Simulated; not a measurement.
# SiPH (singlet): trial inputs and their diagnosis at scale of all distances = 1.099

3 inputs are run for SiPH (singlet) as typed; the log has to tell whether the result can be used and what must change.

Method: the settings change from run to run; program: unnamed code, Gaussian basis.

19 further runs of the same task are left out: 1 for a known fault of the program, 16 that didn't finish, 2 set aside as unsound or not needed.

### 1 The geometry

The geometry derives from a PBE0/def2-TZVP stationary point (not a proven minimum). All distances are scaled together.

3 atoms, charge 0, spin multiplicity 1.

Atoms are counted from 1 here; the program's logs count them from 0.

Bond lengths: Si1–P2 2.137 Å, Si1–H3 1.630 Å. Angles: P2–Si1–H3 180.0°.

### 2 Try 1

Contents of in.yaml:

```yaml
crystal:
  periodic: [false, false, false]
  atoms:
    - {symbol: Si, position_ang: [0.000000, 0.000000, 0.169026]}
    - {symbol: P, position_ang: [0.000000, 0.000000, -1.967869]}
    - {symbol: H, position_ang: [0.000000, 0.000000, 1.798843]}
basis:
  gaussian: {orbitals: def2-SVP}
magnetization: {spin_polarized: false}
correlation: {method: ccsd_t, frozen_orbitals: {Si: 9}}
scf: {lower_state_search: off}
output: {forces: true}
```

On the command line:

```console
dft run in.yaml --threads 1 --pin off --events-out ev --progress --plain --max-ram 2393MiB
```

The log of the run:

```text
Functional definition: HF
  name "HF"
  cite "Fock, Z. Phys. 61, 126 (1930) doi:10.1007/BF01340294"
  parent pbe
  exchange = exact_x
  correlation = 0
these checks for a lower state are left out or cut short: starts, cluster_reference, orbital_swaps, neighbouring_geometries, increment
Error: "frozen_orbitals" has no count for P
```

Wall time 0.03 s (1 thread of Arm Neoverse V2, shared host).

Diagnosis: The run was refused. The frozen-orbital counts are incomplete or too large. To mend it, leave frozen_orbitals out, or give each element a count that its core has.

### 3 Try 2

Contents of in.yaml:

```yaml
crystal:
  periodic: [false, false, false]
  atoms:
    - {symbol: Si, position_ang: [0.000000, 0.000000, 0.169026]}
    - {symbol: P, position_ang: [0.000000, 0.000000, -1.967869]}
    - {symbol: H, position_ang: [0.000000, 0.000000, 1.798843]}
basis:
  gaussian: {orbitals: 6-31G}
magnetization: {spin_polarized: false}
correlation: {method: ccsdtqp, electrons: all}
output: {forces: true}
```

Launched as before.

The log of the run:

```text
Error: YAML parse error: error: line 10 column 23: unknown variant `ccsdtqp`, expected one of mp2, rpa, ccsd, ccsd_t, bccd, bccd_t, ccsdt, ccsdt_q, ccsdt_q_b, ccsdtq, fci, sc_nevpt2, fic_nevpt4_sd, fic_mrcisd_q, fic_mrcisd_q_relaxed
  --> <input>:10:23
   |
 8 |   gaussian: {orbitals: 6-31G}
 9 | magnetization: {spin_polarized: false}
10 | correlation: {method: ccsdtqp, electrons: all}
   |                       ^ unknown variant `ccsdtqp`, expected one of mp2, rpa, ccsd, ccsd_t, bccd, bccd_t, ccsdt, ccsdt_q, ccsdt_q_b, ccsdtq, fci, sc_nevpt2, fic_nevpt4_sd, fic_mrcisd_q, fic_mrcisd_q_relaxed
11 | output: {forces: true}
   |
```

Wall time 0.03 s (1 thread of Arm Neoverse V2, shared host).

**Diagnosis.** The run was refused. The method's name isn't one that the program knows. Fix: name one from the list in the message.

### 4 Try 3

Contents of in.yaml:

```yaml
crystal:
  periodic: [false, false, false]
  atoms:
    - {symbol: Si, position_ang: [0.050000, 0.050000, -1.667869]}
    - {symbol: P, position_ang: [0.000000, 0.000000, -1.967869]}
    - {symbol: H, position_ang: [0.000000, 0.000000, 1.798843]}
basis:
  gaussian: {orbitals: 6-31G}
magnetization: {spin_polarized: false}
correlation: {method: bccd_t, electrons: outside_noble_gas}
accuracy: high
```

The command is unchanged.

The log of the run (excerpt; [...] marks lines left out):

```text
Functional definition: HF
  name "HF"
  cite "Fock, Z. Phys. 61, 126 (1930) doi:10.1007/BF01340294"
  parent pbe
[...]
519 factors; integrals over basis functions are off by at most 4.0e-9 eV
[...]
mean field -14992.26527134 eV, -550.9555865994 hartree, gradient 4.9e-8 eV, S^2 0.000000; 3 other end points of the search recorded, 0 dependent functions left out; unrestricted orbitals would lower it
[...]
unrestricted determinant -14993.93666309 eV, -551.0170091134 hartree, S^2 0.9934
10 core orbitals not correlated: weight in the atoms' cores, before any rotation towards them, 0.043 or more for the frozen orbitals, at most 0.025 for the correlated occupied ones
reference -14992.26527134 eV, -550.9555865994 hartree; 5, 5 occupied and 13, 13 virtual orbitals, 519 factors
second order -1.00226610 eV of doubles, -0.00000000 eV of singles
cycle   1  -1.28073564 eV  change   -2.8e-1 eV  update   1.3e-1
[...]
cycle  35  -2.05972705 eV  change   2.6e-10 eV  update  8.8e-10
perturbative correction -0.06109908 eV, -0.0022453499 hartree
WARN: these amplitudes may be one of several solutions (largest doubles amplitude 0.60, level shift 0.00 eV)
Total energy: -14994.38609747 eV, -551.0335255222 hartree
```

It took 0.75 s on 1 thread of Arm Neoverse V2, shared host.

Diagnosis: The run converged, which proves nothing about the input. One atom lies on top of another. The shortest distance is 0.31 Å, against 1.63 Å in the geometry of step 1. Its energy belongs to another geometry. Cure: restore its position.

### 5 How the runs ended

```tsv
try	level	ended	cause	time
1	CCSD(T) on RHF/def2-SVP	refused	the frozen-orbital counts are incomplete or too large	0.03 s
2	'ccsdtqp'/6-31G	refused	the method's name isn't one that the program knows	0.03 s
3	BCCD(T) on RHF/6-31G	converged	one atom lies on top of another	0.75 s
```

2 refused, 1 converged. The input that converges on a wrong geometry or spin is the dangerous one: no error points at it, so geometry and ⟨S²⟩ have to be checked.
